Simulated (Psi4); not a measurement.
# HNO (nitroxyl): HF/3-21G

What is the vertical electron affinity of HNO (nitroxyl) at HF/3-21G? 

The calculation is run with Psi4 1.11.

1 further run of the same task is left out (set aside as unsound or not needed).

**Measured values to compare with.**

From NIST CCCBDB, for the gas: dipole moment 1.67 D.

The results are compared with them further down.

### 1 The molecule

HNO has 3 atoms, charge 0, and is taken as a singlet. SMILES: `N=O`. The coordinates come from a PBE0-D4/def2-TZVP relaxation.

Bond lengths: N1–O2 1.190 Å, N1–H3 1.063 Å. Angles: O2–N1–H3 108.9°.

### 2 Energy and gradient at HF/3-21G

File calc.py:

```python
import psi4

psi4.set_memory('2200 MB')
psi4.set_num_threads(1)
psi4.core.set_output_file('psi4.out', False)

m = psi4.geometry("""
0 1
N
O 1 1.189845
H 1 1.063359 2 108.86126
symmetry c1
no_reorient
no_com
""")

psi4.set_options({
    'basis': '3-21G',
    'puream': True,
    'e_convergence': 1e-09,
    'd_convergence': 1e-08,
    'scf_type': 'pk',
})

E, wfn = psi4.gradient('scf', molecule=m, return_wfn=True)
psi4.oeprop(wfn, 'LOWDIN_CHARGES', 'QUADRUPOLE', 'MULLIKEN_CHARGES')
print('gradient / Eh bohr^-1')
print(E.np.round(6))
print(f'energy = {wfn.energy():.10f} Eh')
```

Launch:

```sh
python calc.py
```

psi4.out (excerpt; [...] marks lines left out):

```text
[...]
  Running in c1 symmetry.
[...]
  Nuclear repulsion =   30.697200196618553
[...]
  Multiplicity = 1
[...]
  Nalpha       = 8
  Nbeta        = 8
[...]
    Number of basis functions: 20
[...]
   @RHF iter   1:  -129.00313018533822   -5.23509e-01   1.27906e-02 ADIIS/DIIS
[...]
   @RHF iter  11:  -129.03682960634478   -8.52651e-14   1.20381e-09 DIIS
[...]
    Orbital Energies [Eh]
    ---------------------
    Doubly Occupied:
       1A    -20.550357     2A    -15.628141     3A     -1.558991
       4A     -0.975957     5A     -0.735545     6A     -0.647262
       7A     -0.593802     8A     -0.411490
[...]
  @RHF Final Energy:  -129.03682960634478
   => Energetics <=
    Nuclear Repulsion Energy =             30.6972001966185530
    One-Electron Energy =                -237.2649697965231326
    Two-Electron Energy =                  77.5309399935597980
    Total Energy =                       -129.0368296063447815
[...]
  -Total Gradient:
     Atom            X                  Y                   Z
    ------   -----------------  -----------------  -----------------
       1        0.018930309949    -0.041914179355    -0.000000000000
       2       -0.003638849333     0.040993020133     0.000000000000
       3       -0.015291460617     0.000921159222     0.000000000000
[...]
 Multipole Moments:
 ------------------------------------------------------------------------------------
     Multipole            Electronic (a.u.)      Nuclear  (a.u.)        Total (a.u.)
 ------------------------------------------------------------------------------------
 L = 1.  Multiply by 2.5417464519 to convert [e a0] to [Debye]
 Dipole X            :          0.2172854           -0.9126142           -0.6953288
 Dipole Y            :         -0.4077434            0.8826396            0.4748962
 Dipole Z            :          0.0000000            0.0000000            0.0000000
 Magnitude           :                                                    0.8420265
 L = 2.  Multiply by 1.3450342976 to convert [e a0^2] to [Debye ang]
 Quadrupole XX       :        -11.2190800            3.4419809           -7.7770991
 Quadrupole XY       :          2.0884713           -3.3462240           -1.2577527
[...]
  Mulliken Charges: (a.u.)
   Center  Symbol    Alpha    Beta     Spin     Total
       1     N     3.48517  3.48517  0.00000  0.02967
       2     O     4.16428  4.16428  0.00000 -0.32856
       3     H     0.35055  0.35055  0.00000  0.29889
   Total alpha =  8.00000, Total beta =  8.00000, Total charge =  0.00000
  Lowdin Charges: (a.u.)
   Center  Symbol    Alpha    Beta     Spin     Total
       1     N     3.49287  3.49287  0.00000  0.01426
       2     O     4.07619  4.07619  0.00000 -0.15238
       3     H     0.43094  0.43094  0.00000  0.13812
[...]
```

The script printed:

```text
gradient / Eh bohr^-1
[[ 0.01893  -0.041914 -0.      ]
 [-0.003639  0.040993  0.      ]
 [-0.015291  0.000921  0.      ]]
energy = -129.0368296063 Eh
```

Run time: 4.2 s. Hardware: 1 thread of Intel Xeon at 2.50GHz (Skylake/Cascade Lake), shared host; peak memory 0.18 GiB.

### 3 The doublet anion at the same level

File job.json:

```json
{
  "schema_name": "qcschema_input",
  "schema_version": 1,
  "molecule": {
    "schema_name": "qcschema_molecule",
    "schema_version": 2,
    "symbols": ["N", "O", "H"],
    "geometry": [-0.5361153, 0.59108743, -0.22140031, 1.42731014, 0.75059922, 0.86265998, -0.89119484, -1.34166775, -0.64127856],
    "molecular_charge": -1,
    "molecular_multiplicity": 2,
    "fix_symmetry": "c1"
  },
  "driver": "gradient",
  "model": {
    "method": "hf",
    "basis": "3-21G"
  },
  "keywords": {
    "reference": "uhf",
    "puream": true,
    "e_convergence": 1e-09,
    "d_convergence": 1e-08,
    "scf_type": "pk",
    "maxiter": 100,
    "scf_properties": ["WIBERG_LOWDIN_INDICES", "QUADRUPOLE", "MAYER_INDICES"]
  }
}
```

Launch:

```sh
psi4 --qcschema job.json -n 1 --memory 2200MB
```

stdout (excerpt; [...] marks lines left out):

```text
[...]
  Running in c1 symmetry.
[...]
  Nuclear repulsion =   30.697191757255840
[...]
  Multiplicity = 2
[...]
  Nalpha       = 9
  Nbeta        = 8
[...]
    Number of basis functions: 20
[...]
   @UHF iter   1:  -128.91014650846338   -4.30526e-01   1.82263e-02 ADIIS/DIIS
[...]
   @UHF iter  15:  -128.97491575300864   -5.11591e-13   7.07688e-09 DIIS
[...]
   @S^2 Observed:                7.594653411E-01
[...]
  @UHF Final Energy:  -128.97491575300864
   => Energetics <=
    Nuclear Repulsion Energy =             30.6971917572558404
    One-Electron Energy =                -244.0054555448719782
    Two-Electron Energy =                  84.3333480346075106
    Total Energy =                       -128.9749157530086450
  UHF NO Occupations:
  HONO-2 :    7  A 1.9983299
  HONO-1 :    8  A 1.9978187
[...]
 Multipole Moments:
 ------------------------------------------------------------------------------------
     Multipole            Electronic (a.u.)      Nuclear  (a.u.)        Total (a.u.)
 ------------------------------------------------------------------------------------
 L = 1.  Multiply by 2.5417464519 to convert [e a0] to [Debye]
 Dipole X            :          0.8605000           -0.8153048            0.0451952
 Dipole Y            :          0.6783745           -0.9732402           -0.2948657
 Dipole Z            :         -0.0000000            0.0000000           -0.0000000
 Magnitude           :                                                    0.2983092
 L = 2.  Multiply by 1.3450342976 to convert [e a0^2] to [Debye ang]
 Quadrupole XX       :        -33.7285262           21.5565032          -12.1720230
 Quadrupole XY       :         -4.4227124            4.6414475            0.2187351
[...]
  -Total Gradient:
     Atom            X                  Y                   Z
    ------   -----------------  -----------------  -----------------
       1        0.225278218344    -0.001910556406    -0.000000000000
       2       -0.236393999471    -0.021243557571     0.000000000000
       3        0.011115781128     0.023154113977     0.000000000000
[...]
```

The result, in JSON:

```text
{
 "driver": "gradient",
 "model": {
  "method": "hf",
  "basis": "3-21G"
 },
 "success": true,
 "return_result": [0.22527821834356637, -0.0019105564060760694, -8.419394756786891e-16, -0.23639399947145004, -0.02124355757075995, 7.188067261995692e-16, 0.0111157811280658, 0.023154113976839974, 1.2313274947919348e-16],
 "properties": {
  "calcinfo_nbasis": 20,
  "calcinfo_nmo": 20,
  "calcinfo_nalpha": 9,
  "calcinfo_nbeta": 8,
  "calcinfo_natom": 3,
  "nuclear_repulsion_energy": 30.69719175725584,
  "return_energy": -128.97491575300864,
  "return_gradient": [0.22527821834356637, -0.0019105564060760694, -8.419394756786891e-16, -0.23639399947145004, -0.02124355757075995, 7.188067261995692e-16, 0.0111157811280658, 0.023154113976839974, 1.2313274947919348e-16],
  "scf_one_electron_energy": -244.00545554487198,
  "scf_two_electron_energy": 84.33334803460751,
  "scf_dipole_moment": [0.045195164517879416, -0.29486572280953594, -4.313689649335993e-16],
  "scf_total_energy": -128.97491575300864,
  "scf_total_gradient": [0.22527821834356637, -0.0019105564060760694, -8.419394756786891e-16, -0.23639399947145004, -0.02124355757075995, 7.188067261995692e-16, 0.0111157811280658, 0.023154113976839974, 1.2313274947919348e-16],
  "scf_iterations": 15
 }
}
```

Run time: 4.5 s. Hardware: 1 thread of Intel Xeon at 2.50GHz (Skylake/Cascade Lake), shared host; peak memory 0.18 GiB.

### 4 Results

Level: HF/3-21G.

| quantity | value |
| --- | --- |
| singlet HNO: total energy | -129.03683 Eh |
| singlet HNO: dipole moment | 2.14 D |
| singlet HNO: HOMO energy | -11.20 eV |
| singlet HNO: LUMO energy | 2.99 eV |
| singlet HNO: HOMO–LUMO gap | 14.19 eV |
| singlet HNO: largest force on an atom | 2.365 eV/Å |
| doublet anion: total energy | -128.97492 Eh |
| doublet anion: HOMO energy (highest over α and β) | 0.51 eV |
| doublet anion: LUMO energy (lowest over α and β) | 15.67 eV |
| doublet anion: ⟨S²⟩ | 0.759 |
| doublet anion: largest force on an atom | 12.205 eV/Å |
| vertical electron affinity (to the doublet anion) | -1.685 eV |

The anion lies 1.68 eV (163 kJ/mol) above the neutral: the electron isn't bound at this level, and such a value depends on the basis. Without diffuse functions anions come out too high. Hartree–Fock misses the correlation that binds many anions. The largest force (singlet HNO) is 2.36 eV/Å: the shape isn't a stationary point for this species at this level. Mulliken charges (singlet HNO) run from -0.33 on O2 to +0.30 on H3. At HF/3-21G: Experiment gives 1.67 D for the dipole moment (NIST CCCBDB), so the computed value is 0.47 D (28 %) too high. The HOMO (doublet anion) lies at positive energy, 0.51 eV: the electron is unbound at this level or held by a compact basis; values depend on the basis.
